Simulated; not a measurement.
Results of r²SCAN+rVV10 (PAW) for rock-salt LiBr.

Run with plane-wave cutoff 500 eV, 10×10×10 k mesh, gaussian smearing 0.02 eV, scalar-relativistic PAW data made under PBE.

Cell (relaxed at this level):

```yaml
crystal:
  lattice:
    - [0.00000, 2.71987, 2.71987]
    - [2.71987, 0.00000, 2.71987]
    - [2.71987, 2.71987, 0.00000]
  atoms:
    - { symbol: Li, position: [0.00000, 0.00000, 0.00000] }
    - { symbol: Br, position: [0.50000, 0.50000, 0.50000] }
```

Task: Predict the band gap.

Result: 
* **band gap**: 5.92 eV (on the SCF k mesh)

Measured, for comparison: band gap 7.6 eV (temperature not stated, not corrected to a static lattice; as tabulated in Abedi et al. (2022), arXiv:2211.14644).

Spin–orbit coupling is not included.

Computed values are for the static lattice.

Computing time: around 20 core-seconds (rough).
